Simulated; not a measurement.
**Sn, first-principles data**

Sn:
Space group Fd-3m, origin choice 1 (No. 227); a = b = c = 6.541 Å, α = β = γ = 90.00°

```
atom  site  symmetry       x       y       z
----  ----  --------  ------  ------  ------
Sn      8a      -43m  0.0000  0.0000  0.0000
```
(The calculation used a cell of 2 atoms; values per cell refer to that cell.)

Space group Fd-3m (No. 227), diamond; conventional cell a = b = c = 6.5409 Å, α = β = γ = 90.00°.

Method: plane-wave PAW PBEsol. The cell and atoms are relaxed at this level. Other levels are named where they apply.

### Cell and energy

| Item | Value |
|---|---|
| Volume per atom | 34.98 Å³ |
| Density | 5.64 g/cm³ |

### Electronic structure

| Quantity | Result |
|---|---|
| Electronic character | metallic (no gap) |
| Density of states at the Fermi level | 0.04 states/eV per atom (mean over ±0.08 eV) |

Measured values beside these (the calculation is for a static lattice, so differences also hold thermal and zero-point effects unless the basis says static lattice):

```tsv
quantity	measured	PBEsol	basis and source
gap (eV)	0.00	0.00 (no spin–orbit coupling)	temperature not stated; as given in arXiv:1807.05623
a (Å)	6.477	6.541	static lattice; 0 K; static lattice: zero-point anharmonic expansion removed; as given in Daniel Mejia-Rodriguez, S. B. Trickey, Physical review. B. (2018), arXiv:1807.09216
```

This is a known low-temperature phase of the composition, computed here at zero pressure and temperature. The cell was relaxed with PBEsol under the symmetry of its start; whether a distortion lowers the energy is not shown. Scalar-relativistic: spin–orbit coupling is off unless named, which matters more the heavier the elements.

Potentials: the later of the program's two PAW sets.
